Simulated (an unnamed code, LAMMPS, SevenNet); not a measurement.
# Rock-salt LiI, bulk modulus

Reference value: 24 GPa (measured, 0 K, extrapolated to 0 K; as tabulated in Doll and Stoll (1998), arXiv:cond-mat/9801031).

What do ionic model catlow1977, SevenNet-0, LDA, PBE, r²SCAN, B3LYP (VWN-RPA form), Hartree–Fock give, and how far is each from the reference?


```csv
level (code),value (GPa),cell (Å³/atom),difference (%)
"ionic model catlow1977 (shell model, LAMMPS)",28.2,25.36,+17.5
SevenNet-0,18.9,27.33,-21
LDA (unnamed code),25.7,24.45,+7.1
PBE (unnamed code),19.8,27.27,-17.5
r²SCAN (unnamed code),20.8,27.25,-13.3
B3LYP (VWN-RPA form) (unnamed code),18.1,28.62,-25
Hartree–Fock (unnamed code),16.0,30.94,-33
```

Once the reference is moved by up to 5.3 % (a margin picked here for doubts on the reference and the settings, and for temperature and zero-point motion) and values within 1.7 % count as equal, the nearest can be LDA (+7.1 %) or r²SCAN (-13.3 %). Farthest off among them: Hartree–Fock (-33 %).

The reference isn't brought to a static lattice, while the calculations are for one, so the differences are not the levels' errors alone.  Hartree–Fock gives the largest cell here: it leaves out electron correlation, dispersion included, which draws the ions together. Each level is taken at its own relaxed cell. Cutoffs and k meshes differ between the levels. The unnamed code's density-functional and Hartree–Fock values are scalar-relativistic unless marked +SOC, with PAW data made under PBE.

Empirical potentials (ionic model catlow1977) are fitted to chosen data: where that held the value shown, agreement is built in, and what lay outside the fit can be far off. Machine-learned potentials (SevenNet-0) are trained on DFT data: a solid inside that data is no test of them.

Differences are worked out from the printed values.

The unnamed code is a program for electronic structure.
